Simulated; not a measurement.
## SrTiO3, first-principles data

SrTiO$_{3}$:
Space group Pm-3m (No. 221); a = 3.8947 Å, b = 3.8947 Å, c = 3.8947 Å, α = 90.00°, β = 90.00°, γ = 90.00°

| atom | site | symmetry | x | y | z |
|---|---|---|---|---|---|
| Sr | 1a | m-3m | 0.0000 | 0.0000 | 0.0000 |
| Ti | 1b | m-3m | 0.5000 | 0.5000 | 0.5000 |
| O | 3c | 4/mm.m | 0.0000 | 0.5000 | 0.5000 |

Space group Pm-3m (No. 221), cubic perovskite; conventional cell a = b = c = 3.8947 Å, α = β = γ = 90.00°.

Method: the unnamed program at the HSE06 level (PAW). Geometry: relaxed at this level of theory. Other levels are named where they apply.

### Cell and energy

```json
{
 "volume_per_atom": "11.82 Å³",
 "density": "5.16 g/cm³"
}
```

### Electronic structure

```json
{
 "band_gap": "3.36 eV (indirect)",
 "valence_band_maximum": "at R",
 "conduction_band_minimum": "at Γ",
 "smallest_direct_gap_on_the_standard_path": "3.72 eV",
 "Gap with spin–orbit coupling": "3.33 eV (at the special points and the edges found without it)"
}
```

### Mechanics

```json
{
 "Bulk modulus (Birch–Murnaghan fit)": "194 GPa",
 "Pressure derivative B′": "4.3"
}
```

### Charges

```json
{
  "bader_charges": "Sr +1.64, Ti +2.42, O -1.35 e"
}
```

Measured values beside these (the calculation is for a static lattice, so differences also hold thermal and zero-point effects unless the basis says static lattice):

| quantity | measured | HSE06 | basis and source |
|---|---|---|---|
| gap (eV) | 3.59 | 3.36 (3.33 with spin–orbit coupling) | indirect; static lattice; as given in Anna Miglio, Véronique Brousseau-Couture, Emile Godbout et al., npj Computational Materials (2020), arXiv:2011.12765 |
| a (Å) | 3.890 | 3.895 | 0 K or low temperature; 0 K; cubic phase extrapolated to 0 K; as given in D. I. Bilc, R. Orlando, R. Shaltaf et al., Physical Review B (2008), arXiv:0805.0753 |

The HSE06 relaxation kept the symmetry of its start. The run is not spin-polarised. The hybrid was solved on a coarse mesh, the path and, where they were found, the r²SCAN edge points; its band edges are the extreme levels among these. Scalar-relativistic: spin–orbit coupling is off unless named, which matters more the heavier the elements.

Potentials: the earlier of the program's two PAW sets. The files were generated under PBE; for other functionals the program regenerates the frozen cores, and for LDA and PBEsol the local potential too.
